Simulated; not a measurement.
# PtS (P4₂/mmc, No. 131)

The numbers are results of HSE06 (PAW), not measurements.

Settings: plane-wave cutoff 460 eV, 8×8×4 k mesh (along the axes of the cell as run), Fermi–Dirac smearing 0.01 eV, scalar-relativistic PAW data made under PBE.

Cell (measured lattice):

```xyz
4
Lattice="3.4700 0.0000 0.0000 0.0000 3.4700 0.0000 0.0000 0.0000 6.1000" Properties=species:S:1:pos:R:3 pbc="T T T"
Pt     0.0000     1.7350     0.0000
Pt     1.7350     0.0000     3.0500
S      0.0000     0.0000     1.5250
S      0.0000     0.0000     4.5750
```

| Item | Result |
|---|---|
| band gap | 1.65 eV (on the SCF k mesh) |
| smallest direct gap on the k points sampled | 1.81 eV |
| Γ–Γ gap | 6.00 eV |

Measured, for comparison: band gap 0.8 eV (room temperature, no zero-point or thermal correction; as tabulated in Setten et al. (2017), arXiv:1709.07349).

Note: cell and atoms aren't relaxed at this level (pressure 1.6 GPa).

Spin–orbit coupling is not included.

The computed numbers hold no vibrational or temperature effects.
